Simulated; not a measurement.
# CH5B (triplet): one geometry, many settings at distance B1–H4 along a hydrogen transfer = 1.110 Å

What do other methods and options give for CH5B (triplet) at this geometry, and how long do they take?

Method: the settings change from run to run; program: unnamed code, Gaussian basis.

7 further runs of the same task are left out: 6 that didn't finish, 1 set aside as unsound or not needed.

## (1) The system

The geometry derives from fragments relaxed apart (PBE0/def2-TZVP) and kept rigid, so it is no stationary point. A hydrogen atom is moved between rigid fragments.

7 atoms, charge 0, spin multiplicity 3.

Atoms are counted from 1 here; the program's logs count them from 0.

Bond lengths: B1–H2 1.193 Å, B1–H3 1.193 Å, B1–H4 1.110 Å, C5–H6 1.079 Å, C5–H7 1.079 Å. Angles: H2–B1–H3 120.0°, H2–B1–H4 120.0°, H3–B1–H4 120.0°, H6–C5–H7 134.8°.

## (2) HF/STO-3G

File in.yaml:

```yaml
crystal:
  periodic: [false, false, false]
  atoms:
    - {symbol: B, position_ang: [-1.515141, 0.000000, 0.000000]}
    - {symbol: H, position_ang: [-2.111875, 1.033571, 0.000000]}
    - {symbol: H, position_ang: [-2.111875, -1.033571, 0.000000]}
    - {symbol: H, position_ang: [-0.405141, 0.000000, 0.000000]}
    - {symbol: C, position_ang: [1.440859, 0.000000, 0.000000]}
    - {symbol: H, position_ang: [1.855327, 0.000000, 0.996161]}
    - {symbol: H, position_ang: [1.855327, 0.000000, -0.996161]}
basis:
  gaussian: {orbitals: STO-3G}
magnetization: {spin_polarized: true, initial_magnetization: 2}
hamiltonian: {xc: hf}
accuracy: high
output: {orbitals: {seedname: orbitals}}
```

The run is started by

```bash
> dft run in.yaml --threads 1 --pin off --events-out ev --progress --plain --max-ram 2393MiB
```

Standard output:

```text
Functional definition: HF
  name "HF"
  cite "Fock, Z. Phys. 61, 126 (1930) doi:10.1007/BF01340294"
  parent pbe
  exchange = exact_x
  correlation = 0
244 factors; integrals over basis functions are off by at most 2.8e-8 eV
mean field evaluation 1: about -1753.1300 eV, gradient 1.1e1 eV
mean field evaluation 2: about -1753.1721 eV, gradient 1.1e1 eV
mean field evaluation 4: about -1754.7463 eV, gradient 1.2e0 eV
mean field evaluation 8: about -1754.7708 eV, gradient 2.4e-2 eV
mean field -1754.77085284 eV, -64.4866394154 hartree, gradient 1.7e-8 eV, S^2 2.020399; 0 other end points of the search recorded, 0 dependent functions left out
reference -1754.77085284 eV, -64.4866394154 hartree; 9, 7 occupied and 6, 8 virtual orbitals, 244 factors
Total energy: -1754.77085284 eV, -64.4866394154 hartree
```

Wall time 0.06 s (1 thread of Arm Neoverse V2, shared host).

From the report: ⟨S²⟩ of the determinant 2.020 (pure triplet: 2.00).

## (3) CASSCF(6,7)/6-31G

Edit in.yaml of step 2 so:

```diff
@@ -11,6 +11,5 @@
 basis:
-  gaussian: {orbitals: STO-3G}
-magnetization: {spin_polarized: true, initial_magnetization: 2}
-hamiltonian: {xc: hf}
-accuracy: high
-output: {orbitals: {seedname: orbitals}}
+  gaussian: {orbitals: 6-31G, point_charges: [{charge: 0.50, position_ang: [5.102, -0.383, 0.517]}]}
+magnetization: {spin_polarized: false, initial_magnetization: 2}
+correlation: {active_space: {window: {electrons: 6, orbitals: 7}, states: [{multiplicity: 3, weights: [1, 0.5, 1, 0.5]}]}}
+scf: {lower_state_search: off}
```

Launched as before.

Standard output, shortened:

```text
Functional definition: HF
  name "HF"
  cite "Fock, Z. Phys. 61, 126 (1930) doi:10.1007/BF01340294"
  parent pbe
[...]
651 factors; integrals over basis functions are off by at most 1.1e-7 eV
[...]
mean field -1775.82051873 eV, -65.2602003689 hartree, gradient 7.9e-7 eV, S^2 2.000000; 0 other end points of the search recorded, 0 dependent functions left out
reference -1775.82051873 eV, -65.2602003689 hartree; 9, 7 occupied and 19, 21 virtual orbitals, 651 factors
state -1776.21795569 eV, -65.2748059080 hartree
state -1771.51529102 eV, -65.1019861687 hartree
state -1770.46657983 eV, -65.0634467435 hartree
state -1769.88738316 eV, -65.0421616583 hartree
Total energy: -1772.46195754 eV, -65.1367755217 hartree
Checks for a lower state left out: stability, starts, cluster_reference, orbital_swaps, neighbouring_geometries, increment
```

Run time: 1.8 s. Hardware: 1 thread of Arm Neoverse V2, shared host.

From the report: 1,225 determinants; active occupations (of the averaged states) 1.86, 1.67, 0.95, 0.84, 0.67, 0.01, 0.00.

## (4) BCCD(T) on ROHF/6-31G

Edit in.yaml of step 3 so:

```diff
@@ -11,5 +11,4 @@
 basis:
-  gaussian: {orbitals: 6-31G, point_charges: [{charge: 0.50, position_ang: [5.102, -0.383, 0.517]}]}
+  gaussian: {orbitals: 6-31G, point_charges: [{charge: -0.50, position_ang: [5.701, 0.056, 0.830]}]}
 magnetization: {spin_polarized: false, initial_magnetization: 2}
-correlation: {active_space: {window: {electrons: 6, orbitals: 7}, states: [{multiplicity: 3, weights: [1, 0.5, 1, 0.5]}]}}
-scf: {lower_state_search: off}
+correlation: {method: bccd_t, electrons: all, diis_vectors: 2}
```

Same command.

Standard output, shortened:

```text
Functional definition: HF
  name "HF"
  cite "Fock, Z. Phys. 61, 126 (1930) doi:10.1007/BF01340294"
  parent pbe
[...]
413 factors; integrals over basis functions are off by at most 2.8e-4 eV
[...]
mean field -1775.87387001 eV, -65.2621609923 hartree, gradient 1.3e-6 eV, S^2 2.000000; 0 other end points of the search recorded, 0 dependent functions left out
reference -1775.87387001 eV, -65.2621609923 hartree; 9, 7 occupied and 19, 21 virtual orbitals, 413 factors
second order -3.09164143 eV of doubles, -0.06951816 eV of singles
cycle   1  -3.81380247 eV  change   -6.5e-1 eV  update   5.6e-2
[...]
cycle  10  -4.06089474 eV  change   -2.9e-6 eV  update   1.1e-5
perturbative correction -0.04822941 eV, -0.0017723981 hartree
Total energy: -1779.98299416 eV, -65.4131685196 hartree
```

Run time: 0.72 s. Hardware: 1 thread of Arm Neoverse V2, shared host.

From the report: correlation -4.1091 eV; largest double amplitude 0.05.

## (5) CCSDT(Q)/STO-3G

Edit in.yaml of step 4 so:

```diff
@@ -11,4 +11,7 @@
 basis:
-  gaussian: {orbitals: 6-31G, point_charges: [{charge: -0.50, position_ang: [5.701, 0.056, 0.830]}]}
-magnetization: {spin_polarized: false, initial_magnetization: 2}
-correlation: {method: bccd_t, electrons: all, diis_vectors: 2}
+  gaussian: {orbitals: STO-3G, fitting: {mean_field: def2-universal-jkfit}}
+magnetization: {spin_polarized: true, initial_magnetization: 2}
+hamiltonian: {xc: {name: PBE}, pseudopotentials: {relativity: none}}
+correlation: {method: ccsdt_q, electrons: outside_noble_gas, diis_vectors: 4}
+scf: {omitted_lower_state_checks: [cluster_reference]}
+output: {forces: true}
```

Launched as before.

Standard output, shortened:

```text
Functional definition: PBE
  name "PBE"
  cite "Perdew, Burke & Ernzerhof, Phys. Rev. Lett. 77, 3865 (1996) doi:10.1103/PhysRevLett.77.3865"
  parent pbe
[...]
240 factors; integrals over basis functions are off by at most 3.8e-3 eV
[...]
mean field -1763.28823902 eV, -64.7996475843 hartree, gradient 1.7e-6 eV, S^2 2.005730; 0 other end points of the search recorded, 0 dependent functions left out
2 core orbitals not correlated: weight in the atoms' cores, before any rotation towards them, 1.000 or more for the frozen orbitals, at most 0.000 for the correlated occupied ones
reference -1754.54824337 eV, -64.4784586685 hartree; 7, 5 occupied and 6, 8 virtual orbitals, 240 factors
second order -1.67175689 eV of doubles, -0.12846555 eV of singles
cycle   1  -2.32866257 eV  change   -5.3e-1 eV  update   5.4e-2
[...]
cycle  14  -2.64133507 eV  change   -5.1e-7 eV  update   3.5e-7
perturbative correction -0.00045038 eV, -0.0000165512 hartree
[...]
Total energy: -1757.19002883 eV, -64.5755424932 hartree
Atom 0 at    -1.515141     0.000000     0.000000 Å, force    -3.546803     0.000000    -0.000000 eV/Å
Atom 1 at    -2.111875     1.033571     0.000000 Å, force     0.092577    -0.295995     0.000000 eV/Å
Atom 2 at    -2.111875    -1.033571     0.000000 Å, force     0.092577     0.295995    -0.000000 eV/Å
Atom 3 at    -0.405141     0.000000     0.000000 Å, force     2.168196     0.000000     0.000000 eV/Å
Atom 4 at     1.440859     0.000000     0.000000 Å, force    -0.566081    -0.000000     0.000000 eV/Å
Atom 5 at     1.855327     0.000000     0.996161 Å, force     0.879767    -0.000000     0.715201 eV/Å
Atom 6 at     1.855327     0.000000    -0.996161 Å, force     0.879767    -0.000000    -0.715201 eV/Å
Dipole moment:     0.072063    -0.000000     0.000000 e Å
Checks for a lower state left out: cluster_reference
```

It took 8 s on 1 thread of Arm Neoverse V2, shared host.

From the report: ⟨S²⟩ of the determinant 2.006 (pure triplet: 2.00); correlation -2.6418 eV; T1 0.018; largest double amplitude 0.06. The orbitals are Kohn-Sham ones, so correlation energy and T1 don't compare with those on Hartree-Fock orbitals.

## (6) All runs side by side

```
                                                            level         correlated  functions  energy (eV)    time
                                                        HF/STO-3G                            15   -1754.7709  0.06 s
CASSCF(6,7)/6-31G (mean of several states, beside a point charge)                            28   -1772.4620   1.8 s
                    BCCD(T) on ROHF/6-31G (beside a point charge)                all         28   -1779.9830  0.72 s
                                CCSDT(Q)/STO-3G (on PBE orbitals)  outside noble gas         15   -1757.1900     8 s
```

## (7) Outcome

| quantity | value |
| --- | --- |
| runs | 4 |
| quickest | HF/STO-3G, 0.06 s |
| slowest | CCSDT(Q)/STO-3G (on PBE orbitals), 8 s |

What this shows: Total energies in different bases, with other cores or another treatment of relativity can't be set against each other. CCSDT(Q)/STO-3G (on PBE orbitals) took 134 times as long as HF/STO-3G; the jobs differ in more than the method.
